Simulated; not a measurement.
# AlPH (doublet): one geometry, many settings at distance Al1–H3 = 1.931 Å

Aim: run AlPH (doublet) at one geometry under a spread of methods and options, and see what each costs and gives.

Computed with an electronic-structure code, Gaussian basis. Level: the settings change from run to run.

18 further runs of the same task are left out: 1 for a known fault of the program, 15 that didn't finish, 2 set aside as unsound or not needed.

## 1. What is computed

The geometry derives from a PBE0/def2-TZVP stationary point (not a proven minimum). One bond is set to the value named and the two fragments are kept rigid.

3 atoms, charge 0, spin multiplicity 2.

Atoms are counted from 1 here; the program's logs count them from 0.

Bond lengths: Al1–P2 2.144 Å, Al1–H3 1.931 Å. Angles: P2–Al1–H3 180.0°.

## 2. NEVPT2(1,10)/def2-SVP

in.yaml reads:

```yaml
crystal:
  periodic: [false, false, false]
  atoms:
    - {symbol: Al, position_ang: [0.000000, 0.000000, 0.071067]}
    - {symbol: P, position_ang: [0.000000, 0.000000, -2.073133]}
    - {symbol: H, position_ang: [0.000000, 0.000000, 2.002067]}
basis:
  gaussian: {orbitals: def2-SVP}
magnetization: {spin_polarized: false, initial_magnetization: 1}
correlation: {method: sc_nevpt2, electrons: outside_noble_gas, active_space: {window: {electrons: 1, orbitals: 10}, states: [{multiplicity: 2, weights: [1, 1, 1]}], root: 2}}
```

On the command line:

```
dft run in.yaml --threads 1 --pin off --events-out ev --progress --plain --max-ram 2393MiB
```

What it wrote:

```text
Functional definition: HF
  name "HF"
  cite "Fock, Z. Phys. 61, 126 (1930) doi:10.1007/BF01340294"
  parent pbe
  exchange = exact_x
  correlation = 0
614 factors; integrals over basis functions are off by at most 1.3e-7 eV
mean field evaluation 1: about -15862.5206 eV, gradient 1.1e1 eV
mean field evaluation 2: about -15862.5234 eV, gradient 1.1e1 eV
mean field evaluation 4: about -15863.2455 eV, gradient 1.8e0 eV
mean field evaluation 8: about -15863.2800 eV, gradient 3.3e-3 eV
mean field evaluation 16: about -15863.2800 eV, gradient 1.2e-5 eV
mean field evaluation 32: about -15862.2442 eV, gradient 2.6e0 eV
mean field -15863.27998915 eV, -582.9647870839 hartree, gradient 3.9e-6 eV, S^2 0.750000; 4 other end points of the search recorded, 0 dependent functions left out
reference -15863.27998915 eV, -582.9647870839 hartree; 15, 14 occupied and 26, 27 virtual orbitals, 614 factors
state -15862.94081692 eV, -582.9523227343 hartree
state -15859.60287276 eV, -582.8296555488 hartree
state -15859.20352749 eV, -582.8149798811 hartree
state -15862.94081692 eV, -582.9523227343 hartree; corrected -15867.12242400 eV, -583.1059939601 hartree
state -15859.60287276 eV, -582.8296555488 hartree; corrected -15863.36102332 eV, -582.9677650346 hartree
state -15859.20352749 eV, -582.8149798811 hartree; corrected -15862.81234644 eV, -582.9476015313 hartree
WARN: 7 active orbitals are nearly empty or full. The corrections depend on them more than the energy does, and are more stable in an active space without them
Total energy: -15862.81234644 eV, -582.9476015313 hartree
```

It took 1.4 s on 1 thread of Arm Neoverse V2, shared host.

From the report: 6 determinants; active occupations (of the averaged states) 0.33, 0.33, 0.33, 0.00, 0.00, 0.00, 0.00, 0.00, 0.00, 0.00. The report marks this result as in doubt.

## 3. CCSDT on UHF/6-31G

in.yaml reads:

```yaml
crystal:
  periodic: [false, false, false]
  atoms:
    - {symbol: Al, position_ang: [0.000000, 0.000000, 0.071067]}
    - {symbol: P, position_ang: [0.000000, 0.000000, -2.073133]}
    - {symbol: H, position_ang: [0.000000, 0.000000, 2.002067]}
basis:
  gaussian: {orbitals: 6-31G}
magnetization: {spin_polarized: true, initial_magnetization: 1}
hamiltonian: {pseudopotentials: {relativity: none}}
correlation: {method: ccsdt, electrons: valence}
scf: {lower_state_search: light}
```

The command is unchanged.

What it wrote:

```text
Functional definition: HF
  name "HF"
  cite "Fock, Z. Phys. 61, 126 (1930) doi:10.1007/BF01340294"
  parent pbe
  exchange = exact_x
  correlation = 0
547 factors; integrals over basis functions are off by at most 9.8e-8 eV
mean field evaluation 1: about -15865.7469 eV, gradient 8.4e0 eV
mean field evaluation 2: about -15865.7497 eV, gradient 8.4e0 eV
mean field evaluation 4: about -15866.5798 eV, gradient 9.7e-1 eV
mean field evaluation 8: about -15866.6284 eV, gradient 1.5e-1 eV
mean field evaluation 16: about -15866.3718 eV, gradient 4.4e0 eV
mean field evaluation 32: about -15866.6297 eV, gradient 2.7e-3 eV
mean field evaluation 64: about -15864.3435 eV, gradient 7.7e-2 eV
mean field evaluation 96: about -15866.6000 eV, gradient 7.0e-1 eV
mean field evaluation 128: about -15866.6049 eV, gradient 5.4e-1 eV
mean field evaluation 160: about -15864.2917 eV, gradient 5.5e-3 eV
mean field evaluation 192: about -15864.9455 eV, gradient 1.6e-2 eV
mean field evaluation 224: about -15864.2917 eV, gradient 3.1e-4 eV
mean field evaluation 256: about -15865.2436 eV, gradient 3.6e0 eV
mean field evaluation 288: about -15862.9271 eV, gradient 1.2e-2 eV
mean field evaluation 320: about -15863.1798 eV, gradient 1.5e-1 eV
mean field evaluation 352: about -15866.5810 eV, gradient 9.7e-1 eV
mean field evaluation 384: about -15864.2887 eV, gradient 2.8e-1 eV
mean field evaluation 416: about -15864.3436 eV, gradient 5.9e-4 eV
mean field evaluation 448: about -15865.6159 eV, gradient 2.9e0 eV
mean field evaluation 480: about -15863.2276 eV, gradient 1.2e-3 eV
mean field evaluation 512: about -15864.3436 eV, gradient 7.4e-6 eV
mean field evaluation 544: about -15866.6292 eV, gradient 4.2e-2 eV
mean field evaluation 576: about -15866.5837 eV, gradient 5.8e-1 eV
mean field evaluation 608: about -15866.6297 eV, gradient 5.3e-3 eV
mean field evaluation 640: about -15864.5131 eV, gradient 8.4e-1 eV
mean field evaluation 672: about -15864.7286 eV, gradient 1.4e0 eV
mean field evaluation 704: about -15864.3533 eV, gradient 4.2e-1 eV
mean field evaluation 736: about -15864.2894 eV, gradient 2.5e-1 eV
mean field evaluation 768: about -15862.9467 eV, gradient 7.2e-2 eV
mean field -15866.62973519 eV, -583.0878879802 hartree, gradient 4.4e-6 eV, S^2 0.876867; 18 other end points of the search recorded, 0 dependent functions left out
determinant -15866.62973519 eV, -583.0878879802 hartree, with singles and doubles -15869.40781105 eV, -583.1899803851 hartree
determinant -15864.94564404 eV, -583.0259987721 hartree, with singles and doubles -15867.83453386 eV, -583.1321635148 hartree
determinant -15864.72744153 eV, -583.0179799778 hartree, with singles and doubles -15866.78185917 eV, -583.0934784333 hartree
determinant -15864.34361310 eV, -583.0038745431 hartree, with singles and doubles -15866.38988602 eV, -583.0790736860 hartree
determinant -15864.29171281 eV, -583.0019672427 hartree, with singles and doubles -15866.62585382 eV, -583.0877453426 hartree
determinant -15863.22759791 eV, -582.9628617413 hartree, with singles and doubles -15865.69198492 eV, -583.0534262936 hartree
determinant -15863.18320953 eV, -582.9612304983 hartree, with singles and doubles -15866.34050703 eV, -583.0772590415 hartree
10 core orbitals not correlated: weight in the atoms' cores, before any rotation towards them, 1.000 or more for the frozen orbitals, at most 0.000 for the correlated occupied ones
reference -15866.62973519 eV, -583.0878879802 hartree; 5, 4 occupied and 13, 14 virtual orbitals, 547 factors
second order -2.09694658 eV of doubles, -0.00000000 eV of singles
cycle   1  -2.43166604 eV  change   -3.3e-1 eV  update   1.1e-1
cycle   2  -2.66999927 eV  change   -2.4e-1 eV  update   5.6e-2
cycle   3  -2.88514008 eV  change   -2.2e-1 eV  update   4.0e-2
cycle   4  -2.91459465 eV  change   -2.9e-2 eV  update   1.9e-2
cycle   5  -2.92246780 eV  change   -7.9e-3 eV  update   1.1e-2
cycle   6  -2.93154733 eV  change   -9.1e-3 eV  update   5.5e-3
cycle   7  -2.92933427 eV  change    2.2e-3 eV  update   3.0e-3
cycle   8  -2.92996777 eV  change   -6.3e-4 eV  update   1.9e-3
cycle   9  -2.93284336 eV  change   -2.9e-3 eV  update   1.1e-3
cycle  10  -2.93199801 eV  change    8.5e-4 eV  update   5.7e-4
cycle  11  -2.93233870 eV  change   -3.4e-4 eV  update   2.7e-4
cycle  12  -2.93229610 eV  change    4.3e-5 eV  update   1.1e-4
cycle  13  -2.93238264 eV  change   -8.7e-5 eV  update   5.0e-5
cycle  14  -2.93242332 eV  change   -4.1e-5 eV  update   2.6e-5
cycle  15  -2.93241466 eV  change    8.7e-6 eV  update   1.6e-5
cycle  16  -2.93240111 eV  change    1.4e-5 eV  update   9.0e-6
cycle  17  -2.93239905 eV  change    2.1e-6 eV  update   5.4e-6
cycle  18  -2.93239651 eV  change    2.5e-6 eV  update   3.4e-6
cycle  19  -2.93239884 eV  change   -2.3e-6 eV  update   2.0e-6
cycle  20  -2.93240006 eV  change   -1.2e-6 eV  update   1.0e-6
cycle  21  -2.93239967 eV  change    3.9e-7 eV  update   5.2e-7
Total energy: -15869.56213486 eV, -583.1956516804 hartree
```

It took 3.2 s on 1 thread of Arm Neoverse V2, shared host.

From the report: ⟨S²⟩ of the determinant 0.877 (pure doublet: 0.75); correlation -2.9324 eV; T1 0.049; largest double amplitude 0.13.

## 4. CCSD(T)/6-31G

in.yaml: that of step 3 with these lines changed.

```diff
@@ -9,4 +9,4 @@
 magnetization: {spin_polarized: true, initial_magnetization: 1}
-hamiltonian: {pseudopotentials: {relativity: none}}
-correlation: {method: ccsdt, electrons: valence}
-scf: {lower_state_search: light}
+hamiltonian: {xc: {name: PBE0}}
+correlation: {method: ccsd_t, electrons: outside_noble_gas}
+accuracy: high
```

The command is unchanged.

What it wrote:

```text
Functional definition: PBE0
  name "PBE0"
  cite "Adamo & Barone, J. Chem. Phys. 110, 6158 (1999) doi:10.1063/1.478522"
  cite "Perdew, Burke & Ernzerhof, Phys. Rev. Lett. 77, 3865 (1996) doi:10.1103/PhysRevLett.77.3865"
  parent pbe
  parameter a = 0.25
  parameter kappa = 0.804
  parameter beta = 0.06672455060314922
  exchange = (1 - a)*pbe_x(kappa = kappa, mu = beta*pi^2/3) + a*exact_x
  correlation = pbe_c(beta = beta)
568 factors; integrals over basis functions are off by at most 3.8e-9 eV
mean field evaluation 1: about -15889.4715 eV, gradient 1.2e1 eV
mean field evaluation 2: about -15889.4972 eV, gradient 1.2e1 eV
mean field evaluation 4: about -15891.0229 eV, gradient 1.2e0 eV
mean field evaluation 8: about -15891.0433 eV, gradient 4.8e-2 eV
mean field evaluation 16: about -15891.0435 eV, gradient 6.4e-4 eV
mean field evaluation 32: about -15891.0435 eV, gradient 1.6e-8 eV
mean field -15891.04351159 eV, -583.9850777149 hartree, gradient 1.6e-8 eV, S^2 0.756635; 0 other end points of the search recorded, 0 dependent functions left out
10 core orbitals not correlated: weight in the atoms' cores, before any rotation towards them, 1.000 or more for the frozen orbitals, at most 0.000 for the correlated occupied ones
reference -15866.35489466 eV, -583.0777877771 hartree; 5, 4 occupied and 13, 14 virtual orbitals, 568 factors
second order -2.44006805 eV of doubles, -0.15549437 eV of singles
cycle   1  -2.70493076 eV  change   -1.2e-1 eV  update   1.1e-1
cycle   2  -2.87937175 eV  change   -1.7e-1 eV  update   3.7e-2
cycle   3  -2.96008087 eV  change   -8.1e-2 eV  update   2.2e-2
cycle   4  -2.96860622 eV  change   -8.5e-3 eV  update   7.6e-3
cycle   5  -2.96753159 eV  change    1.1e-3 eV  update   4.0e-3
cycle   6  -2.96865639 eV  change   -1.1e-3 eV  update   2.3e-3
cycle   7  -2.96904876 eV  change   -3.9e-4 eV  update   1.2e-3
cycle   8  -2.96948685 eV  change   -4.4e-4 eV  update   5.3e-4
cycle   9  -2.96963545 eV  change   -1.5e-4 eV  update   2.3e-4
cycle  10  -2.96962861 eV  change    6.8e-6 eV  update   9.7e-5
cycle  11  -2.96963185 eV  change   -3.2e-6 eV  update   4.4e-5
cycle  12  -2.96961868 eV  change    1.3e-5 eV  update   1.7e-5
cycle  13  -2.96961258 eV  change    6.1e-6 eV  update   8.1e-6
cycle  14  -2.96960773 eV  change    4.8e-6 eV  update   3.7e-6
cycle  15  -2.96960875 eV  change   -1.0e-6 eV  update   1.5e-6
cycle  16  -2.96960933 eV  change   -5.8e-7 eV  update   6.6e-7
cycle  17  -2.96960949 eV  change   -1.6e-7 eV  update   3.3e-7
cycle  18  -2.96960946 eV  change    3.8e-8 eV  update   1.9e-7
cycle  19  -2.96960934 eV  change    1.1e-7 eV  update   1.0e-7
cycle  20  -2.96960930 eV  change    3.8e-8 eV  update   5.7e-8
cycle  21  -2.96960931 eV  change   -8.0e-9 eV  update   3.6e-8
cycle  22  -2.96960883 eV  change    4.8e-7 eV  update   1.7e-7
cycle  23  -2.96960867 eV  change    1.6e-7 eV  update   8.4e-8
cycle  24  -2.96960863 eV  change    4.1e-8 eV  update   3.2e-8
cycle  25  -2.96960862 eV  change    5.0e-9 eV  update   1.3e-8
cycle  26  -2.96960862 eV  change   -2.3e-9 eV  update   6.4e-9
cycle  27  -2.96960862 eV  change   8.3e-10 eV  update   3.1e-9
cycle  28  -2.96960862 eV  change  -3.7e-10 eV  update   1.1e-9
perturbative correction -0.13969904 eV, -0.0051338450 hartree
Total energy: -15869.46420232 eV, -583.1920527262 hartree
```

It took 3.5 s on 1 thread of Arm Neoverse V2, shared host.

From the report: ⟨S²⟩ of the determinant 0.757 (pure doublet: 0.75); correlation -3.1093 eV; T1 0.018; largest double amplitude 0.11. The orbitals are Kohn-Sham ones, so correlation energy and T1 don't compare with those on Hartree-Fock orbitals.

(Continued in part 2 of 2.)
